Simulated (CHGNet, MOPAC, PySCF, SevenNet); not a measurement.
# How well does each level of theory give the lattice constant a of zinc-blende InSb?

Reference value: 6.468 Å (measured, static lattice: zero-point anharmonic expansion removed; as tabulated in Mejia-Rodriguez and Trickey (2018), arXiv:1807.09216).

```csv
level (code),value (Å),error (%)
PM6 semi-empirical Hartree-Fock (MOPAC),6.452,-0.25
CHGNet 0.3.0,6.644,+2.72
SevenNet-0,6.635,+2.58
Hartree–Fock (PySCF),6.601 ± 0.02,+2.06
MP2 (PySCF),6.567 ± 0.02,+1.53
```

Of the ranked levels PM6 semi-empirical Hartree-Fock (MOPAC) (-0.25 %) comes nearest. Farthest off among them: CHGNet 0.3.0 (+2.72 %). Of the ranked levels only PM6 semi-empirical Hartree-Fock (MOPAC) lands within 1 %.

Published values of wave-function and many-body methods: 6.463 Å (published RPA@PBE value, static lattice, standard PAW; Klimeš et al. (2015), arXiv:1508.02562).

A ± on a computed value is a rough bar: the spread of its extrapolation, a floor set from checks against published values, or a statistical error. PM6 semi-empirical Hartree-Fock (MOPAC): the method was fitted mainly to molecules. PM6 semi-empirical Hartree-Fock (MOPAC): the run uses a 32-atom supercell at the zone centre in place of a k mesh, and its energy is not converged with supercell size, so the close match may be partly chance. MP2 (PySCF): the In 4d shell is left out of the correlation, so part of the miss may come from that and not from MP2 itself.

Machine-learned potentials (CHGNet 0.3.0, SevenNet-0) are trained on DFT data: a solid inside that data is no test of them.

Differences are worked out from the printed values.
